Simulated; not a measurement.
According to PBE in a plane-wave PAW code, Cr in the bcc (W type) structure (Im-3m) relaxes to a = 2.866 Å.

Electronic character: metallic (no gap). The magnetic state found is antiferromagnetic.

An equation-of-state fit gives a bulk modulus of 181 GPa. The elastic constants imply a Debye temperature near 596 K.

Measured, for comparison: a (Å) 2.877 [static lattice; 0 K; as given in H. Levämäki, M. P. J. Punkkinen, K. Kokko et al., Physical Review B (2014), arXiv:1402.3671] against 2.866; B₀ (GPa) 194 [static lattice; 0 K; sources disagree; as given in H. Levämäki, M. P. J. Punkkinen, K. Kokko et al., Physical Review B (2014), arXiv:1402.3671] against 181. The calculation is for a static lattice.

The cell was relaxed with PBE under the symmetry of its start, as lowered by the spin order. Spin order of the final state: antiferromagnetic, chosen from 3 collinear starts compared on coarse meshes (ties went to the first, and starts can fall back to one state), not a proven ground state. Textbook magnetic order: a spin-density-wave antiferromagnet. As this level gives no gap, shear constants depend on the k-mesh and smearing (Fermi–Dirac, 0.1 eV here).

Potentials: the later of the program's two PAW sets.
